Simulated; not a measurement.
**H₃S+ (triplet): inputs that go wrong at scale of all distances = 1.000**

3 inputs are run for H₃S+ (triplet) as typed; the log has to tell whether the result can be used and what must change.

Computed with an electronic-structure code, Gaussian basis. Level: the settings change from run to run.

14 further runs of the same task are left out: 2 for a known fault of the program, 9 that didn't finish, 3 set aside as unsound or not needed. Runs told in other sessions of the task aren't counted.

**1. The system**

The geometry derives from a PBE0/def2-TZVP stationary point (not a proven minimum). All distances are scaled together.

4 atoms, charge 1, spin multiplicity 3.

Atoms are counted from 1 here; the program's logs count them from 0.

Bond lengths: S1–H2 1.357 Å, S1–H3 1.520 Å, S1–H4 1.520 Å. Angles: H2–S1–H3 89.9°, H2–S1–H4 89.9°, H3–S1–H4 179.9°.

Coordinates:

```
S     0.0000   -0.0391    0.0000
H     0.0000    1.3184    0.0000
H     0.0000   -0.0372    1.5201
H     0.0000   -0.0372   -1.5201
```

**2. Try 1**

in.yaml reads:

```yaml
crystal:
  periodic: [false, false, false]
  atoms:
    - {symbol: S, position_ang: [0.000000, -0.039104, 0.000000]}
    - {symbol: H, position_ang: [0.000000, 1.318376, 0.000000]}
    - {symbol: H, position_ang: [0.000000, -0.037193, 1.520127]}
    - {symbol: H, position_ang: [0.000000, -0.037193, -1.520127]}
basis:
  gaussian: {orbitals: 6-31G}
total_charge: 1
magnetization: {spin_polarized: false, initial_magnetization: 2}
correlation: {active_space: {window: {electrons: 4, orbitals: 4}, places: [1, 2]}}
accuracy: high
```

The run is started by

```console
$ dft run in.yaml --threads 1 --pin off --events-out ev --progress --plain --max-ram 2393MiB
```

Log:

```text
Error: invalid value for `correlation.active_space`: name one of window, places and ras
```

Wall time 0.03 s (1 thread of AMD EPYC 7B13, shared host).

What is wrong: The run was refused. The active space is defined twice. To mend it, keep one definition.

**3. Try 2**

in.yaml reads:

```yaml
crystal:
  periodic: [false, false, false]
  atoms:
    - {symbol: S, position_ang: [0.000000, -0.039104, 0.000000]}
    - {symbol: H, position_ang: [0.000000, 1.318376, 0.000000]}
    - {symbol: H, position_ang: [0.000000, -0.037193, 1.520127]}
    - {symbol: H, position_ang: [0.000000, -0.037193, -1.520127]}
basis:
  gaussian: {orbitals: 6-31G}
total_charge: 1
magnetization: {spin_polarized: false, initial_magnetization: 2}
correlation: {method: sc_nevpt2, electrons: outside_noble_gas, active_space: {window: {electrons: 2, orbitals: 200}}}
accuracy: high
```

The command is unchanged.

Log:

```text
Functional definition: HF
  name "HF"
  cite "Fock, Z. Phys. 61, 126 (1930) doi:10.1007/BF01340294"
  parent pbe
  exchange = exact_x
  correlation = 0
402 factors; integrals over basis functions are off by at most 3.9e-9 eV
mean field evaluation 1: about -10849.1345 eV, gradient 8.0e0 eV
mean field evaluation 2: about -10849.1408 eV, gradient 8.0e0 eV
mean field evaluation 4: about -10849.4288 eV, gradient 2.4e-1 eV
mean field evaluation 8: about -10849.4289 eV, gradient 5.1e-7 eV
mean field -10849.42885280 eV, -398.7091563333 hartree, gradient 2.6e-8 eV, S^2 2.000000; 0 other end points of the search recorded, 0 dependent functions left out
reference -10849.42885280 eV, -398.7091563333 hartree; 10, 8 occupied and 9, 11 virtual orbitals, 402 factors
Error: 2 electrons in 200 orbitals form no window around the highest filled level of the reference
```

Wall time 0.24 s (1 thread of AMD EPYC 7B13, shared host).

Diagnosis: The run stopped with an error. The active window can't be built from these electrons and orbitals. To mend it, choose counts that fit the spin, the electrons and the basis.

**4. Try 3**

in.yaml reads:

```yaml
crystal:
  periodic: [false, false, false]
  atoms:
    - {symbol: S, position_ang: [0.000000, 1.368376, 0.300000]}
    - {symbol: H, position_ang: [0.000000, 1.318376, 0.000000]}
    - {symbol: H, position_ang: [0.000000, -0.037193, 1.520127]}
    - {symbol: H, position_ang: [0.000000, -0.037193, -1.520127]}
basis:
  gaussian: {orbitals: def2-SVP}
total_charge: 1
magnetization: {spin_polarized: true, initial_magnetization: 2}
correlation: {method: ccsd_t, electrons: all}
```

Same command.

Log, shortened:

```text
Functional definition: HF
  name "HF"
  cite "Fock, Z. Phys. 61, 126 (1930) doi:10.1007/BF01340294"
  parent pbe
[...]
314 factors; integrals over basis functions are off by at most 1.1e-3 eV
[...]
mean field -10651.46006153 eV, -391.4339374425 hartree, gradient 1.5e-6 eV, S^2 2.105317; 6 other end points of the search recorded, 0 dependent functions left out
determinant -10651.46006153 eV, -391.4339374425 hartree, with singles and doubles -10656.02626167 eV, -391.6017422025 hartree
determinant -10650.61378772 eV, -391.4028374533 hartree, with singles and doubles -10655.20300120 eV, -391.5714879380 hartree
determinant -10648.89211058 eV, -391.3395669854 hartree, with singles and doubles -10652.96965143 eV, -391.4894138477 hartree
determinant -10648.22094940 eV, -391.3149022669 hartree, with singles and doubles -10652.98185480 eV, -391.4898623135 hartree
reference -10651.46006153 eV, -391.4339374425 hartree; 10, 8 occupied and 23, 25 virtual orbitals, 314 factors
second order -3.83185182 eV of doubles, -0.00000000 eV of singles
cycle   1  -4.56164236 eV  change   -1.7e-1 eV  update   1.3e-2
[...]
cycle   9  -4.57566323 eV  change   -1.0e-5 eV  update   9.7e-6
perturbative correction -0.10723374 eV, -0.0039407672 hartree
Total energy: -10656.14295851 eV, -391.6060307320 hartree
```

Wall time 2 s (1 thread of AMD EPYC 7B13, shared host).

Diagnosis: The run converged, which proves nothing about the input. One atom lies on top of another. The shortest distance is 0.30 Å, against 1.36 Å in the geometry of step 1. Its energy belongs to another geometry. Fix: restore its position.

**5. Summary**

| try | level | ended | cause | time |
| --- | --- | --- | --- | --- |
| 1 | CASSCF(4,4)/6-31G | refused | the active space is defined twice | 0.03 s |
| 2 | NEVPT2(2,200)/6-31G | stopped by an error | the active window can't be built from these electrons and orbitals | 0.24 s |
| 3 | CCSD(T) on UHF/def2-SVP | converged | one atom lies on top of another | 2 s |

1 refused, 1 stopped by an error, 1 converged. The input that converges on a wrong geometry or spin is the dangerous one: no error points at it, so geometry and ⟨S²⟩ have to be checked.
